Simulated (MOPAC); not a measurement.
The tert-butyl radical with PM3. The lowest of its 33 vibrations, in the part of the output that is cut, is imaginary (11.86i cm⁻¹), so the structure is formally a saddle point although the log prints "SYSTEM IS A GROUND STATE". The mode is very soft, smaller than the residual rigid-body frequencies (up to 27 cm⁻¹). Despite the log's footnote on frequencies below zero, the thermochemistry counts this mode as a real vibration, so the vibrational partition function and entropy are unreliable.

MOPAC input (PM3):

```
PM3 FORCE THERMO(298,298) PRECISE LET UHF MS=0.5 GEO-OK AUX(PRECISION=9) THREADS=1
C4H9

C     0.00014471 1   -0.00000366 1    0.01412817 1
C    -0.00735899 1    1.47020046 1   -0.00861677 1
C     1.27672937 1   -0.72881539 1   -0.02145873 1
C    -1.26963435 1   -0.74137065 1    0.00308780 1
H    -0.01915437 1    1.83003375 1   -1.04813069 1
H    -0.89141396 1    1.88553714 1    0.49357893 1
H     0.88210283 1    1.89428926 1    0.47643700 1
H     1.57897757 1   -0.90685262 1   -1.06415004 1
H     2.08567099 1   -0.16683636 1    0.46442780 1
H     1.20648351 1   -1.70724069 1    0.47258663 1
H    -1.59017948 1   -0.92250208 1   -1.03358529 1
H    -1.18022840 1   -1.71900614 1    0.49555869 1
H    -2.07457508 1   -0.18739763 1    0.50454594 1
```

Output:

```
 *******************************************************************************
 **                                                                           **
 **                              MOPAC v23.2.5                                **
 **                                                                           **
 *******************************************************************************
 ** MOPAC's Digital Object Identifier: https://doi.org/10.5281/zenodo.6511958 **
 **                                                                           **
 ** Please cite the open-source release paper for use of this MOPAC version:  **
 ** J. E. Moussa and J. J. P. Stewart (2026)                                  **
 ** MOPAC: An open-source semiempirical molecular orbital program             **
 ** J. Open Source Softw., 11(119), 8025, https://doi.org/10.21105/joss.08025 **
 *******************************************************************************

                              PM3 CALCULATION RESULTS

 *******************************************************************************
 *  PM3        - The PM3 Hamiltonian to be used
 *  GEO-OK     - OVERRIDE INTERATOMIC DISTANCE AND OTHER SAFETY CHECKS
 *  UHF        - UNRESTRICTED HARTREE-FOCK CALCULATION
 *  MS=        - IN MECI, MAGNETIC COMPONENT OF SPIN =  0.5
 *  LET        - OVERRIDE SOME SAFETY CHECKS
 *  PRECISE    - TIGHTER CRITERIA TO BE USED
 *  FORCE      - FORCE CALCULATION SPECIFIED
 *  AUX        - OUTPUT AUXILIARY INFORMATION
 *  THERMO     - THERMODYNAMIC QUANTITIES TO BE CALCULATED
 *******************************************************************************
PM3 FORCE THERMO(298,298) PRECISE LET UHF MS=0.5 GEO-OK AUX(PRECISION=9) THREADS=1
 C4H9

   ATOM   CHEMICAL          X               Y               Z
  NUMBER   SYMBOL      (ANGSTROMS)     (ANGSTROMS)     (ANGSTROMS)

     1       C          0.00014471  *  -0.00000366  *   0.01412817  *
     2       C         -0.00735899  *   1.47020046  *  -0.00861677  *
     3       C          1.27672937  *  -0.72881539  *  -0.02145873  *
     4       C         -1.26963435  *  -0.74137065  *   0.00308780  *
     5       H         -0.01915437  *   1.83003375  *  -1.04813069  *
     6       H         -0.89141396  *   1.88553714  *   0.49357893  *
     7       H          0.88210283  *   1.89428926  *   0.47643700  *
     8       H          1.57897757  *  -0.90685262  *  -1.06415004  *
     9       H          2.08567099  *  -0.16683636  *   0.46442780  *
    10       H          1.20648351  *  -1.70724069  *   0.47258663  *
    11       H         -1.59017948  *  -0.92250208  *  -1.03358529  *
    12       H         -1.18022840  *  -1.71900614  *   0.49555869  *
    13       H         -2.07457508  *  -0.18739763  *   0.50454594  *

          CARTESIAN COORDINATES

    NO.       ATOM           X           Y           Z

     1         C          0.0001     -0.0000      0.0141
     2         C         -0.0074      1.4702     -0.0086
     3         C          1.2767     -0.7288     -0.0215
     4         C         -1.2696     -0.7414      0.0031
     5         H         -0.0192      1.8300     -1.0481
     6         H         -0.8914      1.8855      0.4936
     7         H          0.8821      1.8943      0.4764
     8         H          1.5790     -0.9069     -1.0642
     9         H          2.0857     -0.1668      0.4644
    10         H          1.2065     -1.7072      0.4726
[...]
 TRANSITION DIPOLE   0.0131         C  3 -- H  8         +24.1% ( 50.6%)     99.0%
 TRAVEL (Ang.)       0.3367         C  2 -- H  5         +24.1% ( 50.6%)     99.0%
 REDUCED MASS        0.1950         C  4 -- H 12          +4.4% ( 21.7%)     81.7%
 EFFECTIVE MASS      1.4931
 FORCE CONSTANT      1.0692

 VIBRATION         28    4A2          ATOM PAIR      ENERGY CONTRIBUTION    RADIAL
 FREQUENCY          3070.74         C  3 -- H  9         +16.3% ( 41.7%)     97.0%
 TRANSITION DIPOLE   0.0000         C  3 -- H 10         +16.3% ( 41.7%)     97.0%
 TRAVEL (Ang.)       0.3597         C  2 -- H  6         +16.3% ( 41.7%)     97.0%
 REDUCED MASS        0.1697         C  2 -- H  7         +16.3% ( 41.7%)     97.0%
 EFFECTIVE MASS      1.4988         C  4 -- H 13         +16.3% ( 41.7%)     97.0%
 FORCE CONSTANT      0.9427         C  4 -- H 12         +16.3% ( 41.7%)     97.0%

 VIBRATION         30   10E           ATOM PAIR      ENERGY CONTRIBUTION    RADIAL
 FREQUENCY          3070.87         C  3 -- H  9         +26.8% ( 53.4%)     97.1%
 TRANSITION DIPOLE   0.0196         C  3 -- H 10         +26.5% ( 53.2%)     96.9%
 TRAVEL (Ang.)       0.2934         C  4 -- H 13         +22.2% ( 48.6%)     97.1%
 REDUCED MASS        0.2551         C  4 -- H 12         +21.9% ( 48.3%)     96.9%
 EFFECTIVE MASS      1.5196
 FORCE CONSTANT      1.4173

 VIBRATION         31    7A1          ATOM PAIR      ENERGY CONTRIBUTION    RADIAL
 FREQUENCY          3158.21         C  2 -- H  7         +12.5% ( 34.0%)     97.6%
 TRANSITION DIPOLE   0.0026         C  2 -- H  6         +12.5% ( 34.0%)     97.6%
 TRAVEL (Ang.)       0.4370         C  4 -- H 12         +12.5% ( 34.0%)     97.6%
 REDUCED MASS        0.1118         C  4 -- H 13         +12.5% ( 34.0%)     97.6%
 EFFECTIVE MASS      1.1442         C  3 -- H 10         +12.5% ( 34.0%)     97.6%
 FORCE CONSTANT      0.6571         C  3 -- H  9         +12.5% ( 34.0%)     97.6%

 VIBRATION         33   11E           ATOM PAIR      ENERGY CONTRIBUTION    RADIAL
 FREQUENCY          3160.00         C  4 -- H 13         +24.7% ( 47.8%)     97.8%
 TRANSITION DIPOLE   0.0291         C  4 -- H 12         +24.4% ( 47.5%)     97.7%
 TRAVEL (Ang.)       0.3556         C  4 -- H 11         +15.5% ( 37.9%)     95.2%
 REDUCED MASS        0.1688         C  2 -- H  6         +10.8% ( 31.6%)     98.0%
 EFFECTIVE MASS      1.1400
 FORCE CONSTANT      0.9929

      SYMMETRY NUMBER FOR POINT-GROUP C3v =  3

          SYSTEM IS A GROUND STATE

 C4H9

          MOLECULE IS NOT LINEAR

          THERE ARE 33 GENUINE VIBRATIONS IN THIS SYSTEM
          THIS THERMODYNAMICS CALCULATION IS LIMITED TO
          MOLECULES WHICH HAVE NO INTERNAL ROTATIONS

                    CALCULATED THERMODYNAMIC PROPERTIES
                                          *
   TEMP. (K)   PARTITION FUNCTION   H.O.F.    ENTHALPY  HEAT CAPACITY ENTROPY
                                   KCAL/MOL   CAL/MOLE    CAL/K/MOL  CAL/K/MOL

 298.00  VIB.     0.7705D+03                  2518.7096    14.8430    21.6611
         ROT.     0.1685D+05                   888.2803     2.9808    22.3208
         INT.     0.1299D+08                  3406.9899    17.8238    43.9820
         TRA.     0.4173D+27                  1480.4672     4.9680    38.0462
         TOT.                       -9.339    4887.4571    22.7918    82.0282

   *: NOTE: HEATS OF FORMATION ARE RELATIVE TO THE
            ELEMENTS IN THEIR STANDARD STATE AT 298K
              (=  Standard Enthalpy of Formation).

            Hvib:  Zero-point energy is not included.
                   frequencies of less than zero cm-1 are not included.
            Hrot = (3/2)RT
            Htra = (3/2)RT + pV = (5/2)RT

            Heat capacity is Cp, not Cv

          For more information, see: HTTP://OpenMOPAC.net/Manual/thermochemistry.html

           FORCE CONSTANT IN CARTESIAN COORDINATES (Millidynes/A)

    ATOM   CHEMICAL       X               Y               Z
   NUMBER   SYMBOL  FORCE CONSTANT  FORCE CONSTANT  FORCE CONSTANT

      1       C       10.145264       10.140986        1.494259
      2       C        9.124715        8.443581        7.521909
      3       C        8.619664        8.948632        7.521908
      4       C        8.619645        8.969923        7.500637
      5       H        1.083274        0.635859        4.790051
      6       H        1.292661        3.860820        1.545908
      7       H        1.292577        3.669563        1.737248
      8       H        0.714656        1.004471        4.790057
      9       H        1.951594        3.010545        1.737249
     10       H        4.380708        0.772779        1.545901
     11       H        0.714646        0.878173        4.916365
     12       H        4.380733        0.752249        1.566406
     13       H        1.951702        3.181272        1.566413

 **********************
 *                    *
 * JOB ENDED NORMALLY *
 *                    *
 **********************

 == MOPAC DONE ==
```
